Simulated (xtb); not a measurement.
# GFN2-xTB run of NO2 (nitrogen dioxide)

We compute a geometry optimisation of NO2 (nitrogen dioxide). 

The calculation is run with xtb 6.7.1 later snapshot.

1 further run of the same task is left out (set aside as unsound or not needed).

## 1. The structure to begin with

NO2 has 3 atoms, charge 0, and is taken as a doublet. As SMILES, `[O]N=O`. The shape is that of a GFN2-xTB optimisation. The run starts from this shape.

Bond lengths: O1–N2 1.181 Å, N2–O3 1.181 Å. Angles: O1–N2–O3 137.9°.

## 2. A structure relaxation at GFN2-xTB

Input file struc.xyz:

```xyz
3
start
O      0.20169    -1.09240    -0.00486
N     -0.24788    -0.00839    -0.13621
O      0.04618     1.10079     0.14107
```

The run is started by

```bash
$ xtb struc.xyz --opt vtight --uhf 1 > xtb.out
```

Q: Predict the results. Wanted: total energy at the end; dipole moment; HOMO energy; LUMO energy; dispersion energy; mean polarisability.

**Answer.** As computed:

At GFN2-xTB:

| quantity | value |
| --- | --- |
| total energy at the end | -10.90610 Eh |
| dipole moment | 0.81 D |
| HOMO energy (partly filled) | -10.31 eV |
| LUMO energy | -8.99 eV |
| dispersion energy | -1.71 kJ/mol |
| mean polarisability (D4 model) | 17.3 bohr³ |

**Reading.** At the final geometry: Bond lengths: O1–N2 1.181 Å, N2–O3 1.181 Å. Angles: O1–N2–O3 137.9°. The optimisation took 2 steps and changed the energy by -0.000 eV. Mulliken charges run from -0.23 on O3 to +0.46 on N2. The measured dipole moment is 0.32 D (NIST CCCBDB); the computed value is 0.49 D (152 %) too high. The measured mean polarisability is 19.6 bohr³ (NIST CCCBDB); the computed value is 2.4 bohr³ (12 %) too low.

**Sources of the measured values.**

NIST CCCBDB quotes, for the gas: dipole moment 0.32 D; mean polarisability 19.64 bohr³.

The xtb run behind this (3 atoms in its input) took 0.03 s of wall time on one thread of Arm Neoverse N1. The host was shared with other jobs.
